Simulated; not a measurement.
## Computed properties of SrTiO₃

SrTiO3:
Space group Pm-3m (No. 221); a = 3.907 Å, b = 3.907 Å, c = 3.907 Å, α = 90.00°, β = 90.00°, γ = 90.00°

| atom | site | symmetry | x | y | z |
|---|---|---|---|---|---|
| Sr | 1a | m-3m | 0.0000 | 0.0000 | 0.0000 |
| Ti | 1b | m-3m | 0.5000 | 0.5000 | 0.5000 |
| O | 3c | 4/mm.m | 0.0000 | 0.5000 | 0.5000 |

Space group Pm-3m (No. 221), cubic perovskite; conventional cell a = b = c = 3.9068 Å, α = β = γ = 90.00°.

Method: r²SCAN in a plane-wave PAW code. The cell and atoms are relaxed at this level. Other levels are named where they apply.

**Cell and energy**

| Property | Value |
|---|---|
| Volume per atom | 11.93 Å³ |
| Density | 5.11 g/cm³ |
| Formation energy from the elements (no fitted shifts) | -3430 meV/atom |

**Electronic structure**

| Property | Result |
|---|---|
| Band gap | 2.26 eV (indirect) |
| Valence-band maximum | at R |
| Conduction-band minimum | at Γ |
| Smallest direct gap on the standard path | 2.63 eV |
| Electron effective mass, band 1 of 3 at the edge | 6.7 along [100], 0.91 along [110], 0.71 along [111] (mₑ) |
| Electron effective mass, band 2 of 3 at the edge | 0.41 along [100], 0.68 along [110], 0.56 along [111] (mₑ) |
| Electron effective mass, band 3 of 3 at the edge | 0.41 along [100], 0.41 along [110], 0.56 along [111] (mₑ) |
| Electron effective mass with spin–orbit coupling, band 1 of 2 at the edge | 1.1 along [100], 0.78 along [110], 0.65 along [111] (mₑ) |
| Electron effective mass with spin–orbit coupling, band 2 of 2 at the edge | 0.41 along [100], 0.49 along [110], 0.56 along [111] (mₑ) |
| HSE06 gap on the r²SCAN cell | 3.32 eV |
| Gap with spin–orbit coupling | 2.24 eV |

**Mechanics**

| Item | Value |
|---|---|
| Bulk modulus (Birch–Murnaghan fit) | 189 GPa |
| Pressure derivative B′ | 4.4 |
| Elastic constants (relaxed ions, GPa) | C11 = 353, C12 = 108, C44 = 122 |
| Mechanical stability | stable (all eigenvalues of C positive) |
| Hill bulk and shear moduli | 189 and 122 GPa |
| Young's modulus | 302 GPa |
| Poisson's ratio | 0.23 |
| Debye temperature from the elastic constants | 707 K |

**Dielectric response**

| Property | Value |
|---|---|
| Electronic dielectric constant ε∞ (DFPT) | 5.64 |
| Born charges (a third of the trace) | Sr +2.52, Ti +7.14, O -3.22 e |

**Phonons**

| Item | Value |
|---|---|
| Highest zone-centre frequency (without LO–TO term) | 536 cm^-1 |
| Zone-centre stability | unstable, softest mode 88i cm⁻¹ |
| Dynamical stability on the path | unstable, down to 93i cm⁻¹ |

**Charges**

| Item | Result |
|---|---|
| Bader charges | Sr +1.63, Ti +2.34, O -1.32 e |

Measured values beside these (the calculation is for a static lattice, so differences also hold thermal and zero-point effects unless the basis says static lattice):

```tsv
quantity	measured	r²SCAN	basis and source
gap (eV)	3.59	2.26 (2.24 with spin–orbit coupling); HSE06 3.32	indirect; static lattice; as given in Anna Miglio, Véronique Brousseau-Couture, Emile Godbout et al., npj Computational Materials (2020), arXiv:2011.12765
a (Å)	3.890	3.907	0 K or low temperature; 0 K; cubic phase extrapolated to 0 K; as given in D. I. Bilc, R. Orlando, R. Shaltaf et al., Physical Review B (2008), arXiv:0805.0753
ε∞	5.20	5.64	temperature not stated; as given in Aleksandr Pishtshev, Physica B Condensed Matter (2010), arXiv:1006.0353
C11 (GPa)	318	353	room temperature; 273 K; as given in Carl M Frostenson, Erik Jedvik Granhed, Vivekanand Shukla et al., Electronic Structure (2021), arXiv:2109.07393
C12 (GPa)	103	108	room temperature; 273 K; as given in Carl M Frostenson, Erik Jedvik Granhed, Vivekanand Shukla et al., Electronic Structure (2021), arXiv:2109.07393
C44 (GPa)	124	122	room temperature; 273 K; as given in Carl M Frostenson, Erik Jedvik Granhed, Vivekanand Shukla et al., Electronic Structure (2021), arXiv:2109.07393
```

The r²SCAN relaxation kept the symmetry of its start. No spin polarisation was allowed. The references are the lowest solids computed at this level, not always the standard phases (solids in place of the gases). Spin–orbit coupling is left out wherever it is not named.

Potentials: the later of the program's two PAW sets.
